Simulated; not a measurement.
## CuCl: computed property card

CuCl:
```
CELL_PARAMETERS angstrom
      0.00000     2.60388     2.60388
      2.60388     0.00000     2.60388
      2.60388     2.60388     0.00000
ATOMIC_POSITIONS crystal
  Cu 0.00000 0.00000 0.00000
  Cl 0.75000 0.75000 0.75000
```

Space group F-43m (No. 216), zinc blende; conventional cell a = b = c = 5.2078 Å, α = β = γ = 90.00°.

Method: the unnamed program at the LDA level (PAW). Geometry: relaxed at this level of theory. Other levels are named where they apply.

### Cell and energy

```json
{
  "volume_per_atom": "17.65 Å³",
  "density": "4.66 g/cm³",
  "Formation energy from the elements (no fitted shifts)": "-0.39 eV/atom"
}
```

### Electronic structure

```json
{
 "band_gap": "0.63 eV (direct)",
 "valence_band_maximum": "at Γ",
 "conduction_band_minimum": "at Γ",
 "electron_effective_mass": "0.20 mₑ (isotropic)",
 "Hole effective mass, band 1 of 3 at the edge": "1.2 along [100], 5.3 along [110], 2.5 along [111] (mₑ)",
 "Hole effective mass, band 2 of 3 at the edge": "1.2 along [100], 1.2 along [110], 2.5 along [111] (mₑ)",
 "Hole effective mass, band 3 of 3 at the edge": "0.33 along [100], 0.27 along [110], 0.26 along [111] (mₑ)"
}
```

### Mechanics

```json
{
  "Bulk modulus (Birch–Murnaghan fit)": "74.3 GPa",
  "Pressure derivative B′": "5.0",
  "Elastic constants (relaxed ions, GPa)": "C11 = 83.7, C12 = 69.7, C44 = 18.1",
  "mechanical_stability": "stable (all eigenvalues of C positive)",
  "hill_bulk_and_shear_moduli": "74.3 and 12.4 GPa",
  "Young's modulus": "35.2 GPa",
  "Poisson's ratio": "0.42",
  "debye_temperature_from_the_elastic_constants": "212 K",
  "Piezoelectric stress constants (proper, relaxed ions, C/m²)": "e14 = e25 = e36 = -0.41"
}
```

### Dielectric response

```json
{
  "Electronic dielectric constant ε∞ (DFPT)": "5.62",
  "Static dielectric constant ε0 (ions relaxed, cell fixed)": "7.35",
  "Born charges (a third of the trace)": "Cu +1.01, Cl -1.01 e",
  "Largest static χ(2) component": "210 pm/V"
}
```

### Phonons

```json
{
  "Highest zone-centre frequency (without LO–TO term)": "190 cm⁻¹",
  "zone_centre_stability": "no imaginary mode at Γ",
  "dynamical_stability_on_the_path": "stable (no imaginary branch)",
  "zero_point_energy": "29.6 meV/atom",
  "Vibrational entropy at 300 K": "38.9 J/(K·mol of atoms)"
}
```

Measured values beside these (the calculation is for a static lattice, so differences also hold thermal and zero-point effects unless the basis says static lattice):

```tsv
quantity	measured	LDA	basis and source
gap (eV)	3.39	0.63	0 K or low temperature; 2 K; as given in arXiv:1206.3780
a (Å)	5.409	5.208	0 K or low temperature; extrapolated to low temperature; as given in arXiv:1206.3780
B₀ (GPa)	38.1	74.3	temperature not stated; as given in Abhijith M. Gopakumar, M. K. Gupta, R. Mittal et al., Physical Chemistry Chemical Physics (2017), arXiv:1612.07068
ε∞	3.61	5.62	room temperature; as given in Albert Feldman, Deane Horowitz, Journal of the Optical Society of America (1969), doi:10.1364/josa.59.001406
ΔH_f (eV/atom)	-0.71	-0.39	room temperature; 298 K; as given in CRC Handbook of Chemistry and Physics, Standard Thermodynamic Properties of Chemical Substances
```

The cell was relaxed with LDA under the symmetry of its start. The run is not spin-polarised. Signs of piezoelectric constants follow the polarity of the cell as given. The references are the lowest solids computed at this level, not always the standard phases (solids in place of the gases).

Potentials: the later of the program's two PAW sets.
